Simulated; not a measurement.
**H2Cl (doublet): correlated methods under varied settings at distance Cl1–H2 along a hydrogen transfer = 1.617 Å**

What do other methods and options give for H2Cl (doublet) at this geometry, and how long do they take?

Program: an electronic-structure code, Gaussian basis. Level of theory: the settings change from run to run. These are calculated values, not measurements.

10 further runs of the same task are left out: 2 for a mislabelled method, 7 that didn't finish, 1 set aside as unsound or not needed.

## (1) What is computed

The geometry derives from fragments relaxed apart (PBE0/def2-TZVP) and kept rigid, so it is no stationary point. A hydrogen atom is moved between rigid fragments.

3 atoms, charge 0, spin multiplicity 2.

Atoms are counted from 1 here; the program's logs count them from 0.

Bond lengths: Cl1–H2 1.617 Å.

## (2) CASCI(5,4)/def2-SVP

File in.yaml:

```yaml
crystal:
  periodic: [false, false, false]
  atoms:
    - {symbol: Cl, position_ang: [0.000000, 0.000000, -1.411000]}
    - {symbol: H, position_ang: [0.000000, 0.000000, 0.206000]}
    - {symbol: H, position_ang: [0.000000, 0.000000, 1.205000]}
basis:
  gaussian: {orbitals: def2-SVP}
magnetization: {spin_polarized: false, initial_magnetization: 1}
correlation: {active_space: {window: {electrons: 5, orbitals: 4}, fixed_orbitals: true}}
accuracy: high
scf: {lower_state_search: off}
output: {forces: true}
```

Command:

```console
> dft run in.yaml --threads 1 --pin off --events-out ev --progress --plain --max-ram 2393MiB
```

What it wrote:

```text
Functional definition: HF
  name "HF"
  cite "Fock, Z. Phys. 61, 126 (1930) doi:10.1007/BF01340294"
  parent pbe
  exchange = exact_x
  correlation = 0
these checks for a lower state are left out or cut short: starts, cluster_reference, orbital_swaps, neighbouring_geometries, increment
440 factors; integrals over basis functions are off by at most 3.9e-9 eV
mean field evaluation 1: about -12527.4844 eV, gradient 9.1e0 eV
mean field evaluation 2: about -12527.4916 eV, gradient 9.1e0 eV
mean field evaluation 4: about -12528.0380 eV, gradient 7.3e-1 eV
mean field evaluation 8: about -12528.0476 eV, gradient 1.9e-1 eV
mean field evaluation 16: about -12528.0508 eV, gradient 4.5e-9 eV
mean field -12528.05079898 eV, -460.3973750448 hartree, gradient 4.7e-8 eV, S^2 0.750000; 0 other end points of the search recorded, 0 dependent functions left out
reference -12528.05079898 eV, -460.3973750448 hartree; 10, 9 occupied and 18, 19 virtual orbitals, 440 factors
state -12528.05887291 eV, -460.3976717561 hartree
the calculation of the forces begins
Total energy: -12528.05887291 eV, -460.3976717561 hartree
Atom 0 at     0.000000     0.000000    -1.411000 Å, force    -0.000000    -0.000000     0.413856 eV/Å
Atom 1 at     0.000000     0.000000     0.206000 Å, force     0.000000    -0.000000     2.086754 eV/Å
Atom 2 at     0.000000     0.000000     1.205000 Å, force    -0.000000     0.000000    -2.500609 eV/Å
Dipole moment:     0.000000    -0.000000     0.266931 e Å
Checks for a lower state left out: starts, cluster_reference, orbital_swaps, neighbouring_geometries, increment
```

Run time: 0.27 s. Hardware: 1 thread of Arm Neoverse V1, shared host.

From the report: 6 determinants; active occupations 2.00, 2.00, 1.00, 0.00.

## (3) NEVPT2(3,6)/aug-cc-pVDZ

File in.yaml:

```yaml
crystal:
  periodic: [false, false, false]
  atoms:
    - {symbol: Cl, position_ang: [0.000000, 0.000000, -1.411000]}
    - {symbol: H, position_ang: [0.000000, 0.000000, 0.206000]}
    - {symbol: H, position_ang: [0.000000, 0.000000, 1.205000]}
basis:
  gaussian: {orbitals: aug-cc-pVDZ}
magnetization: {spin_polarized: false, initial_magnetization: 1}
correlation: {method: sc_nevpt2, electrons: outside_noble_gas, active_space: {window: {electrons: 3, orbitals: 6}}}
output: {forces: true}
```

Launched as before.

What it wrote:

```text
Functional definition: HF
  name "HF"
  cite "Fock, Z. Phys. 61, 126 (1930) doi:10.1007/BF01340294"
  parent pbe
  exchange = exact_x
  correlation = 0
434 factors; integrals over basis functions are off by at most 1.3e-3 eV
mean field evaluation 1: about -12531.7423 eV, gradient 8.9e0 eV
mean field evaluation 2: about -12531.7425 eV, gradient 8.9e0 eV
mean field evaluation 4: about -12532.2719 eV, gradient 7.6e-1 eV
mean field evaluation 8: about -12532.2784 eV, gradient 1.5e-2 eV
mean field evaluation 16: about -12531.3018 eV, gradient 1.8e-2 eV
mean field evaluation 32: about -12531.9102 eV, gradient 3.5e0 eV
mean field -12532.27840035 eV, -460.5527365293 hartree, gradient 1.1e-6 eV, S^2 0.750000; 7 other end points of the search recorded, 0 dependent functions left out
reference -12532.27840035 eV, -460.5527365293 hartree; 10, 9 occupied and 35, 36 virtual orbitals, 434 factors
state -12533.48520249 eV, -460.5970856903 hartree
state -12533.48520249 eV, -460.5970856903 hartree; corrected -12537.31393368 eV, -460.7377889662 hartree
state -12533.48322468 eV, -460.5970130071 hartree
state -12533.48322468 eV, -460.5970130071 hartree; corrected -12537.32454444 eV, -460.7381789043 hartree
state -12533.48322468 eV, -460.5970130071 hartree; corrected -12537.32454444 eV, -460.7381789043 hartree
the orbitals are reached from a further start. From the first start the search ends at -12533.48519988 eV, -460.5970855943 hartree
the calculation of the forces begins
WARN: the results are in doubt because another end's mean lies 0.002 eV lower, and its corrected mean 0.011 eV higher
Total energy: -12537.32454444 eV, -460.7381789043 hartree
Atom 0 at     0.000000     0.000000    -1.411000 Å, force    -0.000000     0.000000     0.753630 eV/Å
Atom 1 at     0.000000     0.000000     0.206000 Å, force     0.000000    -0.000000     0.614280 eV/Å
Atom 2 at     0.000000     0.000000     1.205000 Å, force    -0.000000     0.000000    -1.367910 eV/Å
Dipole moment:    -0.000000    -0.000000     0.296749 e Å
In doubt: another end's mean lies 0.002 eV lower, and its corrected mean 0.011 eV higher
```

It took 3.2 s on 1 thread of Arm Neoverse V1, shared host.

From the report: 32 determinants; active occupations 1.95, 1.00, 0.05, 0.00, 0.00, 0.00. The program marks this result as in doubt; its last lines say why.

## (4) CCSDT(Q) on ROHF/6-31G

File in.yaml:

```yaml
crystal:
  periodic: [false, false, false]
  atoms:
    - {symbol: Cl, position_ang: [0.000000, 0.000000, -1.411000]}
    - {symbol: H, position_ang: [0.000000, 0.000000, 0.206000]}
    - {symbol: H, position_ang: [0.000000, 0.000000, 1.205000]}
basis:
  gaussian: {orbitals: 6-31G}
magnetization: {spin_polarized: false, initial_magnetization: 1}
correlation: {method: ccsdt_q, electrons: outside_noble_gas}
accuracy: high
```

Launched as before.

What it wrote:

```text
Functional definition: HF
  name "HF"
  cite "Fock, Z. Phys. 61, 126 (1930) doi:10.1007/BF01340294"
  parent pbe
  exchange = exact_x
  correlation = 0
322 factors; integrals over basis functions are off by at most 4.6e-9 eV
mean field evaluation 1: about -12530.5498 eV, gradient 9.3e0 eV
mean field evaluation 2: about -12530.5604 eV, gradient 9.3e0 eV
mean field evaluation 4: about -12531.1849 eV, gradient 7.3e-1 eV
mean field evaluation 8: about -12531.2243 eV, gradient 8.7e-2 eV
mean field evaluation 16: about -12530.5498 eV, gradient 9.3e0 eV
mean field evaluation 32: about -12530.3044 eV, gradient 1.8e-8 eV
mean field evaluation 64: about -12529.9377 eV, gradient 8.7e0 eV
mean field evaluation 96: about -12530.3044 eV, gradient 8.7e-4 eV
mean field evaluation 128: about -12531.2130 eV, gradient 3.8e-1 eV
mean field -12531.22459318 eV, -460.5140098304 hartree, gradient 4.7e-8 eV, S^2 0.750000; 9 other end points of the search recorded, 0 dependent functions left out
mean field evaluation 160: about -12530.6507 eV, gradient 8.0e0 eV
mean field evaluation 192: about -12530.3145 eV, gradient 2.4e-3 eV
determinant -12531.22459318 eV, -460.5140098304 hartree, with singles and doubles -12533.30092124 eV, -460.5903134790 hartree
determinant -12530.30439854 eV, -460.4801933010 hartree, with singles and doubles -12531.91757565 eV, -460.5394764663 hartree
5 core orbitals not correlated: weight in the atoms' cores, before any rotation towards them, 1.000 or more for the frozen orbitals, at most 0.000 for the correlated occupied ones
reference -12531.22459318 eV, -460.5140098304 hartree; 5, 4 occupied and 7, 8 virtual orbitals, 322 factors
second order -1.48756163 eV of doubles, -0.12648187 eV of singles
cycle   1  -1.89844553 eV  change   -2.8e-1 eV  update   5.2e-2
cycle   2  -2.07413930 eV  change   -1.8e-1 eV  update   2.6e-2
cycle   3  -2.09437543 eV  change   -2.0e-2 eV  update   1.0e-2
cycle   4  -2.09763489 eV  change   -3.3e-3 eV  update   5.6e-3
cycle   5  -2.09837775 eV  change   -7.4e-4 eV  update   1.8e-3
cycle   6  -2.09855706 eV  change   -1.8e-4 eV  update   4.7e-4
cycle   7  -2.09852222 eV  change    3.5e-5 eV  update   1.5e-4
cycle   8  -2.09848638 eV  change    3.6e-5 eV  update   5.7e-5
cycle   9  -2.09845873 eV  change    2.8e-5 eV  update   1.9e-5
cycle  10  -2.09845343 eV  change    5.3e-6 eV  update   6.0e-6
cycle  11  -2.09845445 eV  change   -1.0e-6 eV  update   2.1e-6
cycle  12  -2.09845376 eV  change    6.9e-7 eV  update   6.8e-7
cycle  13  -2.09845381 eV  change   -4.6e-8 eV  update   2.4e-7
cycle  14  -2.09845364 eV  change    1.6e-7 eV  update   8.7e-8
cycle  15  -2.09845362 eV  change    2.1e-8 eV  update   2.9e-8
cycle  16  -2.09845362 eV  change    8.1e-9 eV  update   1.1e-8
cycle  17  -2.09845358 eV  change    3.8e-8 eV  update   3.4e-8
cycle  18  -2.09845357 eV  change    2.5e-9 eV  update   1.2e-8
cycle  19  -2.09845357 eV  change    3.5e-9 eV  update   4.0e-9
cycle  20  -2.09845357 eV  change   5.1e-10 eV  update   1.6e-9
cycle  21  -2.09845357 eV  change   4.1e-10 eV  update  5.8e-10
perturbative correction -0.00101975 eV, -0.0000374752 hartree
Total energy: -12533.32406651 eV, -460.5911640519 hartree
```

Run time: 3.3 s. Hardware: 1 thread of Arm Neoverse V1, shared host.

From the report: correlation -2.0995 eV; T1 0.030; largest double amplitude 0.12.

## (5) The runs in one table

Where basis and cores are those of an earlier FCI/6-31G run (-12533.3243 eV), and the state is the same kind, the miss against it is given. † marks a result that the program doubts.

```csv
level,correlated,functions,energy (eV),from FCI (meV),time
"CASCI(5,4)/def2-SVP",,28,-12528.0589,,0.27 s
"NEVPT2(3,6)/aug-cc-pVDZ †",outside noble gas,45,-12537.3245,,3.2 s
CCSDT(Q) on ROHF/6-31G,outside noble gas,17,-12533.3241,0.2,3.3 s
```

## (6) Results

```
quantity                          value
    runs                              3
quickest    CASCI(5,4)/def2-SVP, 0.27 s
 slowest  CCSDT(Q) on ROHF/6-31G, 3.3 s
```

In words: Total energies in different bases, with other cores or another treatment of relativity can't be set against each other. CCSDT(Q) on ROHF/6-31G took 12 times as long as CASCI(5,4)/def2-SVP; the jobs differ in more than the method.
